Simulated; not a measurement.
# AlO2 (doublet): PBE, r2SCAN, PBE0, B3LYP, BHLYP over vertical spin and charge gaps and displaced geometries, cc-pVDZ, part 2 of 3

Gaussian basis; cc-pVDZ, all electrons in the functionals.

### Step 14. PBE0, charge 0, doublet

in.yaml reads:

```yaml
crystal:
  periodic: [false, false, false]
  atoms:
    - {symbol: Al, position_ang: [0.000000, 0.000000, 1.586946]}
    - {symbol: O, position_ang: [0.000000, 0.000000, -0.146400]}
    - {symbol: O, position_ang: [0.000000, 0.000000, -1.440545]}
basis:
  gaussian: {orbitals: cc-pVDZ}
magnetization: {spin_polarized: true, initial_magnetization: 1}
hamiltonian: {xc: {name: PBE0}}
output: {forces: true, orbitals: {seedname: orbitals}}
```

Launch:

```bash
> dft run in.yaml --threads 1 --pin off --events-out ev --progress --plain --max-ram 2393MiB
```

The log of the run:

```text
Functional definition: PBE0
  name "PBE0"
  cite "Adamo & Barone, J. Chem. Phys. 110, 6158 (1999) doi:10.1063/1.478522"
  cite "Perdew, Burke & Ernzerhof, Phys. Rev. Lett. 77, 3865 (1996) doi:10.1103/PhysRevLett.77.3865"
  parent pbe
  parameter a = 0.25
  parameter kappa = 0.804
  parameter beta = 0.06672455060314922
  exchange = (1 - a)*pbe_x(kappa = kappa, mu = beta*pi^2/3) + a*exact_x
  correlation = pbe_c(beta = beta)
442 factors; integrals over basis functions are off by at most 1.1e-3 eV
mean field evaluation 1: about -10667.2462 eV, gradient 4.1e1 eV
mean field evaluation 2: about -10462.9119 eV, gradient 1.8e2 eV
mean field evaluation 4: about -10677.1441 eV, gradient 2.3e1 eV
mean field evaluation 8: about -10680.2809 eV, gradient 1.1e-1 eV
mean field evaluation 16: about -10680.3572 eV, gradient 7.2e-4 eV
mean field evaluation 32: about -10677.7195 eV, gradient 2.4e0 eV
mean field -10680.35719052 eV, -392.4958873457 hartree, gradient 4.0e-5 eV, S^2 0.753356; 2 other end points of the search recorded, 0 dependent functions left out
the calculation of the forces begins
reference -10680.35721098 eV, -392.4958880973 hartree; 15, 14 occupied and 31, 32 virtual orbitals, 442 factors
Total energy: -10680.35721098 eV, -392.4958880973 hartree
Atom 0 at     0.000000     0.000000     1.586946 Å, force    -0.000000     0.000000     0.949957 eV/Å
Atom 1 at     0.000000     0.000000    -0.146400 Å, force     0.000000    -0.000000    -0.925591 eV/Å
Atom 2 at     0.000000     0.000000    -1.440545 Å, force    -0.000000     0.000000    -0.024366 eV/Å
Dipole moment:     0.000000    -0.000000     0.382605 e Å
```

Wall time 4 s (1 thread of Arm Neoverse V1, shared host).

From the report: ⟨S²⟩ of the determinant 0.753 (pure doublet: 0.75).

The fields below are evaluated on a grid from the run's orbitals.

Frontier orbitals at PBE0/cc-pVDZ (alpha spin), with the share of their density that lies nearest to each atom:

```
orbital  energy (eV)            lies on
 HOMO-1        -7.50           Al1 92 %
   HOMO        -7.05   O3 58 %; O2 36 %
   LUMO        -1.44  Al1 83 %; O2 16 %
```

ELF in a plane through or near 3 of the atoms.

Ten even steps from '0' (0.00) to '9' (1.00):
```
0000000000000000000111000000
0000000000000000013455410000
0000000000000000025788853100
0000000000000000036899987310
0000000000000110136999998510
0000001222101332136899999841
0000012455214664212369999962
0000014777536885200015999983
0000025776657686126732799984
0000036741476176147771699995
0000036741476176147771699995
0000025776657786126732799984
0000014677536785201115999983
0000012454214664212469999962
0000001222101332136899999841
0000000000000110136999998510
0000000000000000036899986310
0000000000000000025788853100
0000000000000000013455410000
0000000000000000000010000000
```
The map spans 8.4 Å across and 5.2 Å up, centred on the molecule. Atoms in the plane (x, y in Å): Al1 (1.6, 0.0), O2 (-0.1, 0.0), O3 (-1.4, 0.0).

log10 of the density (e/Å³) in the same plane.

Ten even steps from ' ' (-4.0) to '@' (1.7):
```
                            ......::::::::::::......    
                        ......::::::--------::::::....  
              ..........::::::------------------::::....
          ..::::------------------============----::::..
          ::::----------======================----::::..
        ..----============++++++==++++++++++====----::::
        ::--==++++++++++++****++++++++++++++++====----::
      ..::==++****##******##****++++******++++====----::
      ..--++**####%%######%%####**##%%%%##**++++====--::
      ::--++**##%%%%%%##%%%%%%##**%%@@@@%%**++++====--::
      ::--++**##%%@@%%##%%@@%%##**%%@@@@%%**++++====--::
      ..--++**####%%######%%####**##%%%%##**++++====--::
      ..::==++**####******####**++********++++====----::
        ::--==++++**++++++****++++++++++++++++====----::
        ..----==========++++++++==++++++++++====----::::
          ::::------------====================----::::..
          ..::::------------------============----::::..
              ........::::::::------------------::::....
                        ......::::::::------::::::....  
                            ......::::::::::::......    
```
The map spans 8.4 Å across and 5.2 Å up, centred on the molecule. Atoms in the plane (x, y in Å): Al1 (1.6, 0.0), O2 (-0.1, 0.0), O3 (-1.4, 0.0).

On the surface of density 0.002 e/bohr³ the electrostatic potential runs from -1.12 V near O3 to 1.58 V near Al1.

The spin density lies nearest to O3 71 %; O2 25 %.

### Step 15. PBE0, charge 0, quartet

in.yaml, as its differences from that of step 14:

```diff
@@ -8,3 +8,3 @@
   gaussian: {orbitals: cc-pVDZ}
-magnetization: {spin_polarized: true, initial_magnetization: 1}
+magnetization: {spin_polarized: true, initial_magnetization: 3}
 hamiltonian: {xc: {name: PBE0}}
```

Launched as before.

The log of the run:

```text
Functional definition: PBE0
  name "PBE0"
  cite "Adamo & Barone, J. Chem. Phys. 110, 6158 (1999) doi:10.1063/1.478522"
  cite "Perdew, Burke & Ernzerhof, Phys. Rev. Lett. 77, 3865 (1996) doi:10.1103/PhysRevLett.77.3865"
  parent pbe
  parameter a = 0.25
  parameter kappa = 0.804
  parameter beta = 0.06672455060314922
  exchange = (1 - a)*pbe_x(kappa = kappa, mu = beta*pi^2/3) + a*exact_x
  correlation = pbe_c(beta = beta)
442 factors; integrals over basis functions are off by at most 1.1e-3 eV
mean field evaluation 1: about -10674.6585 eV, gradient 1.9e1 eV
mean field evaluation 2: about -10665.4135 eV, gradient 5.2e1 eV
mean field evaluation 4: about -10674.0692 eV, gradient 1.8e1 eV
mean field evaluation 8: about -10676.9220 eV, gradient 1.2e-1 eV
mean field evaluation 16: about -10677.0142 eV, gradient 4.1e-4 eV
mean field evaluation 32: about -10676.1403 eV, gradient 3.8e-1 eV
mean field evaluation 64: about -10676.8607 eV, gradient 8.7e-2 eV
mean field -10677.01423734 eV, -392.3730360821 hartree, gradient 8.3e-7 eV, S^2 3.757895; 6 other end points of the search recorded, 0 dependent functions left out
the calculation of the forces begins
reference -10677.01426070 eV, -392.3730369407 hartree; 16, 13 occupied and 30, 33 virtual orbitals, 442 factors
Total energy: -10677.01426070 eV, -392.3730369407 hartree
Atom 0 at     0.000000     0.000000     1.586946 Å, force    -0.000000     0.000000     0.318810 eV/Å
Atom 1 at     0.000000     0.000000    -0.146400 Å, force     0.000000    -0.000000    -0.672994 eV/Å
Atom 2 at     0.000000     0.000000    -1.440545 Å, force    -0.000000    -0.000000     0.354184 eV/Å
Dipole moment:     0.000000    -0.000000     0.568126 e Å
```

It took 7.5 s on 1 thread of Arm Neoverse V1, shared host.

From the report: ⟨S²⟩ of the determinant 3.758 (pure quartet: 3.75).

From charge 0, doublet: +3.343 eV.

The fields below are evaluated on a grid from the run's orbitals.

Frontier orbitals at PBE0/cc-pVDZ (alpha spin), with the share of their density that lies nearest to each atom:

```
orbital  energy (eV)            lies on
   HOMO        -4.25  Al1 84 %; O2 14 %
   LUMO        -2.27  Al1 81 %; O2 16 %
```

ELF in a plane through or near 3 of the atoms.

Ten even steps from '0' (0.00) to '9' (0.99):
```
0000000000000002356776520000
0000000000000001468998852000
0000000000000000379999985200
0000000000000000269999997310
0000000000000000269999997410
0000001222101221258999998410
0000012455214653223479997410
0000014787536885200014875200
0000025776657786226731342100
0000026741476176147770231000
0000026741476166147771131000
0000025776657786126731342100
0000014777536875201114775200
0000012455214653224569997410
0000001222101221258999998410
0000000000000000269999998410
0000000000000000269999997310
0000000000000000379999985200
0000000000000001478999852000
0000000000000002356776520000
```
The map spans 8.4 Å across and 5.2 Å up, centred on the molecule. Atoms in the plane (x, y in Å): Al1 (1.6, 0.0), O2 (-0.1, 0.0), O3 (-1.4, 0.0).

log10 of the density (e/Å³) in the same plane.

Values, 10 rows by 14 columns:
```
-4.0 -4.0 -4.0 -4.0 -4.0 -3.6 -3.1 -2.6 -2.3 -2.2 -2.1 -2.3 -2.7 -3.2
-4.0 -4.0 -4.0 -3.5 -3.0 -2.8 -2.6 -2.2 -1.8 -1.6 -1.5 -1.7 -2.3 -2.8
-4.0 -4.0 -3.7 -2.4 -1.9 -1.8 -1.7 -1.6 -1.4 -1.1 -1.1 -1.3 -2.0 -2.6
-4.0 -4.0 -2.7 -1.3 -0.7 -0.7 -0.6 -0.6 -0.9 -0.7 -0.7 -0.9 -1.7 -2.4
-4.0 -3.8 -2.1 -0.5  0.5  0.4  0.4  0.4 -0.4  0.8  0.2 -0.8 -1.6 -2.4
-4.0 -3.7 -2.0 -0.4  1.0  0.7  0.7  0.6 -0.2  1.6  0.8 -0.8 -1.6 -2.4
-4.0 -4.0 -2.4 -0.9  0.0 -0.1 -0.1  0.0 -0.6 -0.3 -0.4 -0.9 -1.6 -2.4
-4.0 -4.0 -3.1 -1.8 -1.3 -1.2 -1.2 -1.1 -1.1 -0.9 -0.8 -1.1 -1.8 -2.5
-4.0 -4.0 -4.0 -2.7 -2.2 -2.1 -2.0 -1.8 -1.5 -1.3 -1.2 -1.5 -2.1 -2.6
-4.0 -4.0 -4.0 -4.0 -3.7 -3.3 -2.9 -2.4 -2.1 -1.9 -1.8 -2.0 -2.5 -3.0
```
The map spans 8.4 Å across and 5.2 Å up, centred on the molecule. Atoms in the plane (x, y in Å): Al1 (1.6, 0.0), O2 (-0.1, 0.0), O3 (-1.4, 0.0).

On the surface of density 0.002 e/bohr³ the electrostatic potential runs from -1.12 V near O3 to 2.77 V near Al1.

The spin density lies nearest to Al1 61 %; O3 25 %; O2 14 %.

### Step 16. PBE0, charge 1, singlet

in.yaml, as its differences from that of step 15:

```diff
@@ -8,4 +8,5 @@
   gaussian: {orbitals: cc-pVDZ}
-magnetization: {spin_polarized: true, initial_magnetization: 3}
+total_charge: 1
+magnetization: {spin_polarized: true, initial_magnetization: 0}
 hamiltonian: {xc: {name: PBE0}}
-output: {forces: true, orbitals: {seedname: orbitals}}
+output: {orbitals: {seedname: orbitals}}
```

The command is unchanged.

The log of the run, shortened:

```text
Functional definition: PBE0
  name "PBE0"
  cite "Adamo & Barone, J. Chem. Phys. 110, 6158 (1999) doi:10.1063/1.478522"
  cite "Perdew, Burke & Ernzerhof, Phys. Rev. Lett. 77, 3865 (1996) doi:10.1103/PhysRevLett.77.3865"
  parent pbe
[...]
442 factors; integrals over basis functions are off by at most 1.1e-3 eV
[...]
mean field -10670.74146837 eV, -392.1425160742 hartree, gradient 1.6e-5 eV, S^2 1.026737; 17 other end points of the search recorded, 0 dependent functions left out
reference -10670.74149037 eV, -392.1425168828 hartree; 14, 14 occupied and 32, 32 virtual orbitals, 442 factors
Total energy: -10670.74149037 eV, -392.1425168828 hartree
```

It took 15 s on 1 thread of Arm Neoverse V1, shared host.

From the report: ⟨S²⟩ of the determinant 1.027 (pure singlet: 0.00). The determinant is far from a pure spin state, so its energy mixes those of several spin states (harmless only where they are near-degenerate, as at dissociation).

From charge 0, doublet: +9.616 eV.

### Step 17. PBE0, charge 1, triplet

in.yaml, as its differences from that of step 16:

```diff
@@ -9,4 +9,4 @@
 total_charge: 1
-magnetization: {spin_polarized: true, initial_magnetization: 0}
+magnetization: {spin_polarized: true, initial_magnetization: 2}
 hamiltonian: {xc: {name: PBE0}}
-output: {orbitals: {seedname: orbitals}}
+output: {forces: true, orbitals: {seedname: orbitals}}
```

The command is unchanged.

The log of the run, shortened:

```text
Functional definition: PBE0
  name "PBE0"
  cite "Adamo & Barone, J. Chem. Phys. 110, 6158 (1999) doi:10.1063/1.478522"
  cite "Perdew, Burke & Ernzerhof, Phys. Rev. Lett. 77, 3865 (1996) doi:10.1103/PhysRevLett.77.3865"
  parent pbe
[...]
442 factors; integrals over basis functions are off by at most 1.1e-3 eV
[...]
mean field -10671.09999746 eV, -392.1556917754 hartree, gradient 2.1e-5 eV, S^2 2.022377; 7 other end points of the search recorded, 0 dependent functions left out
[...]
WARN: the results are in doubt because the forces break the atoms' symmetry
Total energy: -10671.10001865 eV, -392.1556925540 hartree
Atom 0 at     0.000000     0.000000     1.586946 Å, force    -0.380529    -0.001959     4.473840 eV/Å
Atom 1 at     0.000000     0.000000    -0.146400 Å, force     0.890201     0.004582    -8.667704 eV/Å
Atom 2 at     0.000000     0.000000    -1.440545 Å, force    -0.509672    -0.002624     4.193864 eV/Å
Dipole moment:     0.062258     0.000320     0.389920 e Å
In doubt: the forces break the atoms' symmetry
```

Run time: 8 s. Hardware: 1 thread of Arm Neoverse V1, shared host.

From the report: ⟨S²⟩ of the determinant 2.022 (pure triplet: 2.00). Mind the lines of doubt at the end of the log.

From charge 0, doublet: +9.257 eV.

Orbitals, density, ELF and potential are computed afterwards from the orbital file.

Frontier orbitals at PBE0/cc-pVDZ (alpha spin), with the share of their density that lies nearest to each atom:

```
orbital  energy (eV)                 lies on
 HOMO-1       -17.27  O2, O3 about 49 % each
   HOMO       -13.84        Al1 90 %; O2 7 %
   LUMO        -7.24       Al1 85 %; O2 14 %
```

ELF in a plane through or near 3 of the atoms.

Ten even steps from ' ' (0.00) to '@' (1.00):
```
                                                        
                                  ..::------..          
                                  ::**%%%%%%**::        
                                  --##@@@@@@@@##--      
                ..              ..--##@@@@@@@@%%++..    
            ..::--::..  ..--::....==##@@@@@@@@@@%%==..  
          ..--++**++--..==****--::::--==**@@@@@@@@##::  
          ::++##%%%%++--**%%%%++..      ..++@@@@@@%%==  
          --**%%%%##**++####%%**..::**##--..##@@@@@@++  
          --##%%++..++##**..##**..==######..++@@@@@@++..
          --##%%++..++##**..##**..==######..++@@@@@@++..
          --**%%%%##**++####%%**..::**##--..##@@@@@@++  
          ::++##%%##++--**%%%%++..  ......++@@@@@@%%==  
          ..--++**++--..--**++--::::--==**@@@@@@@@##::  
            ..::--::..  ..--::....==##@@@@@@@@@@%%==    
                                ..--##@@@@@@@@%%++..    
                                  --##@@@@@@@@##--      
                                  ::**%%%%%%**::        
                                  ..::----::..          
                                                        
```
The map spans 8.4 Å across and 5.2 Å up, centred on the molecule. Atoms in the plane (x, y in Å): Al1 (1.6, 0.0), O2 (-0.1, 0.0), O3 (-1.4, 0.0).

log10 of the density (e/Å³) in the same plane.

Values, 10 rows by 14 columns:
```
-4.0 -4.0 -4.0 -4.0 -4.0 -4.0 -4.0 -3.5 -3.1 -2.9 -2.9 -3.0 -3.5 -3.9
-4.0 -4.0 -4.0 -3.6 -3.1 -3.0 -2.8 -2.5 -2.3 -2.0 -2.0 -2.2 -2.8 -3.3
-4.0 -4.0 -3.8 -2.4 -1.9 -1.9 -1.8 -1.7 -1.6 -1.4 -1.4 -1.7 -2.3 -3.0
-4.0 -4.0 -2.8 -1.3 -0.7 -0.7 -0.7 -0.6 -0.9 -0.8 -0.8 -1.1 -1.9 -2.6
-4.0 -3.9 -2.2 -0.6  0.5  0.4  0.4  0.4 -0.4  0.8  0.2 -0.8 -1.6 -2.4
-4.0 -3.8 -2.1 -0.4  1.0  0.7  0.7  0.7 -0.2  1.6  0.8 -0.7 -1.5 -2.3
-4.0 -4.0 -2.4 -0.9  0.0 -0.1 -0.1  0.0 -0.7 -0.3 -0.5 -0.9 -1.7 -2.4
-4.0 -4.0 -3.2 -1.8 -1.3 -1.3 -1.2 -1.1 -1.3 -1.1 -1.1 -1.4 -2.1 -2.8
-4.0 -4.0 -4.0 -2.8 -2.3 -2.2 -2.1 -1.9 -1.8 -1.6 -1.6 -1.9 -2.5 -3.1
-4.0 -4.0 -4.0 -4.0 -4.0 -3.9 -3.6 -3.1 -2.7 -2.5 -2.4 -2.6 -3.1 -3.6
```
The map spans 8.4 Å across and 5.2 Å up, centred on the molecule. Atoms in the plane (x, y in Å): Al1 (1.6, 0.0), O2 (-0.1, 0.0), O3 (-1.4, 0.0).

On the surface of density 0.002 e/bohr³ the electrostatic potential runs from 4.94 V near O3 to 7.89 V near Al1.

The spin density lies nearest to O3 57 %; O2 30 %; Al1 13 %.

### Step 18. PBE0, displaced geometry v1

in.yaml reads:

```yaml
crystal:
  periodic: [false, false, false]
  atoms:
    - {symbol: Al, position_ang: [-0.015433, -0.009008, 1.608585]}
    - {symbol: O, position_ang: [-0.016266, -0.025151, -0.135914]}
    - {symbol: O, position_ang: [0.031698, 0.034159, -1.472672]}
basis:
  gaussian: {orbitals: cc-pVDZ}
magnetization: {spin_polarized: true, initial_magnetization: 1}
hamiltonian: {xc: {name: PBE0}}
output: {orbitals: {seedname: orbitals}}
```

The command is unchanged.

The log of the run, shortened:

```text
Functional definition: PBE0
  name "PBE0"
  cite "Adamo & Barone, J. Chem. Phys. 110, 6158 (1999) doi:10.1063/1.478522"
  cite "Perdew, Burke & Ernzerhof, Phys. Rev. Lett. 77, 3865 (1996) doi:10.1103/PhysRevLett.77.3865"
  parent pbe
[...]
442 factors; integrals over basis functions are off by at most 7.9e-4 eV
[...]
mean field -10680.32573511 eV, -392.4947313804 hartree, gradient 3.3e-6 eV, S^2 0.753379; 1 other end points of the search recorded, 0 dependent functions left out
reference -10680.32575572 eV, -392.4947321380 hartree; 15, 14 occupied and 31, 32 virtual orbitals, 442 factors
Total energy: -10680.32575572 eV, -392.4947321380 hartree
```

It took 8.5 s on 1 thread of Arm Neoverse V1, shared host.

From the report: ⟨S²⟩ of the determinant 0.753 (pure doublet: 0.75).

From charge 0, doublet: +0.031 eV.

The fields below are evaluated on a grid from the run's orbitals.

Frontier orbitals at PBE0/cc-pVDZ (alpha spin), with the share of their density that lies nearest to each atom:

```
orbital  energy (eV)            lies on
 HOMO-1        -7.53           Al1 91 %
   HOMO        -7.22   O3 58 %; O2 37 %
   LUMO        -1.45  Al1 84 %; O2 15 %
```

ELF in a plane through or near 3 of the atoms.

Ten even steps from ' ' (0.00) to '@' (1.00):
```
                                        ..              
                                  ..--==++++--..        
                                  ::**%%%%%%%%++::      
                                ..--##@@@@@@@@@@##--    
                                ..--##@@@@@@@@@@%%++..  
            ..::::::..  ..::--::..--**%%@@@@@@@@@@%%==..
          ..::==++++::..--++++--::::::==**@@@@@@@@@@**::
          ..==######++--++####++::  ......++@@@@@@@@%%--
          ::++####****++****%%**::::**##--::##@@@@@@@@++
          --**##==..++##**..****::==%%##**..**@@@@@@@@++
          --**##==..++##++..****::++%%++**..**@@@@@@@@++
          ::**####**++++****##**::..****--::##@@@@@@@@==
          ..==**##**==--**%%%%**::  ......++@@@@@@@@%%--
          ..::==++==::..==****==::::::==##@@@@@@@@@@**::
            ....::..    ::----::..::**%%@@@@@@@@@@##--  
                          ....    ::**%%@@@@@@@@%%==..  
                                  ::**%%@@@@@@%%**--    
                                  ::++##%%%%##++::      
                                  ..::======--..        
                                                        
```
The map spans 8.4 Å across and 5.3 Å up, centred on the molecule. Atoms in the plane (x, y in Å): Al1 (1.6, 0.0), O2 (-0.1, 0.0), O3 (-1.5, 0.0).

On the surface of density 0.002 e/bohr³ the electrostatic potential runs from -1.18 V near O3 to 1.54 V near Al1.

The spin density lies nearest to O3 73 %; O2 23 %.

### Step 19. PBE0, displaced geometry v2

in.yaml reads:

```yaml
crystal:
  periodic: [false, false, false]
  atoms:
    - {symbol: Al, position_ang: [0.084376, 0.005225, 1.581943]}
    - {symbol: O, position_ang: [-0.080498, 0.013599, -0.139809]}
    - {symbol: O, position_ang: [-0.003878, -0.018825, -1.442134]}
basis:
  gaussian: {orbitals: cc-pVDZ}
magnetization: {spin_polarized: true, initial_magnetization: 1}
hamiltonian: {xc: {name: PBE0}}
output: {forces: true, orbitals: {seedname: orbitals}}
```

The command is unchanged.

The log of the run:

```text
Functional definition: PBE0
  name "PBE0"
  cite "Adamo & Barone, J. Chem. Phys. 110, 6158 (1999) doi:10.1063/1.478522"
  cite "Perdew, Burke & Ernzerhof, Phys. Rev. Lett. 77, 3865 (1996) doi:10.1103/PhysRevLett.77.3865"
  parent pbe
  parameter a = 0.25
  parameter kappa = 0.804
  parameter beta = 0.06672455060314922
  exchange = (1 - a)*pbe_x(kappa = kappa, mu = beta*pi^2/3) + a*exact_x
  correlation = pbe_c(beta = beta)
442 factors; integrals over basis functions are off by at most 6.7e-4 eV
mean field evaluation 1: about -10668.0410 eV, gradient 4.0e1 eV
mean field evaluation 2: about -10475.3467 eV, gradient 1.7e2 eV
mean field evaluation 4: about -10677.6544 eV, gradient 2.2e1 eV
mean field evaluation 8: about -10680.2729 eV, gradient 7.0e-1 eV
mean field evaluation 16: about -10680.3503 eV, gradient 3.7e-3 eV
mean field evaluation 32: about -10680.3493 eV, gradient 5.4e-2 eV
mean field -10680.35029762 eV, -392.4956340360 hartree, gradient 9.8e-6 eV, S^2 0.753591; 1 other end points of the search recorded, 0 dependent functions left out
the calculation of the forces begins
reference -10680.35031802 eV, -392.4956347857 hartree; 15, 14 occupied and 31, 32 virtual orbitals, 442 factors
Total energy: -10680.35031802 eV, -392.4956347857 hartree
Atom 0 at     0.084376     0.005225     1.581943 Å, force     0.092059    -0.003615     1.039521 eV/Å
Atom 1 at    -0.080498     0.013599    -0.139809 Å, force    -0.058193    -0.008434    -1.446953 eV/Å
Atom 2 at    -0.003878    -0.018825    -1.442134 Å, force    -0.033866     0.012049     0.407432 eV/Å
Dipole moment:     0.033005    -0.001188     0.380621 e Å
```

Run time: 4.4 s. Hardware: 1 thread of Arm Neoverse V1, shared host.

From the report: ⟨S²⟩ of the determinant 0.754 (pure doublet: 0.75).

From charge 0, doublet: +0.007 eV.

### Step 20. B3LYP, charge 0, doublet

in.yaml reads:

```yaml
crystal:
  periodic: [false, false, false]
  atoms:
    - {symbol: Al, position_ang: [0.000000, 0.000000, 1.586946]}
    - {symbol: O, position_ang: [0.000000, 0.000000, -0.146400]}
    - {symbol: O, position_ang: [0.000000, 0.000000, -1.440545]}
basis:
  gaussian: {orbitals: cc-pVDZ}
magnetization: {spin_polarized: true, initial_magnetization: 1}
hamiltonian: {xc: {name: B3LYP}}
```

Launched as before.

The log of the run, shortened:

```text
Functional definition: B3LYP
  name "B3LYP"
  cite "Stephens, Devlin, Chabalowski & Frisch, J. Phys. Chem. 98, 11623 (1994) doi:10.1021/j100096a001"
  cite "Becke, Phys. Rev. A 38, 3098 (1988) doi:10.1103/PhysRevA.38.3098"
  cite "Lee, Yang & Parr, Phys. Rev. B 37, 785 (1988) doi:10.1103/PhysRevB.37.785"
  cite "Vosko, Wilk & Nusair, Can. J. Phys. 58, 1200 (1980) doi:10.1139/p80-159"
[...]
442 factors; integrals over basis functions are off by at most 1.1e-3 eV
[...]
mean field -10688.32597967 eV, -392.7887349453 hartree, gradient 1.9e-5 eV, S^2 0.753140; 2 other end points of the search recorded, 0 dependent functions left out
reference -10688.32615161 eV, -392.7887412640 hartree; 15, 14 occupied and 31, 32 virtual orbitals, 442 factors
Total energy: -10688.32615161 eV, -392.7887412640 hartree
```

Run time: 3.3 s. Hardware: 1 thread of Arm Neoverse V1, shared host.

From the report: ⟨S²⟩ of the determinant 0.753 (pure doublet: 0.75).

(Continued in part 3 of 3.)
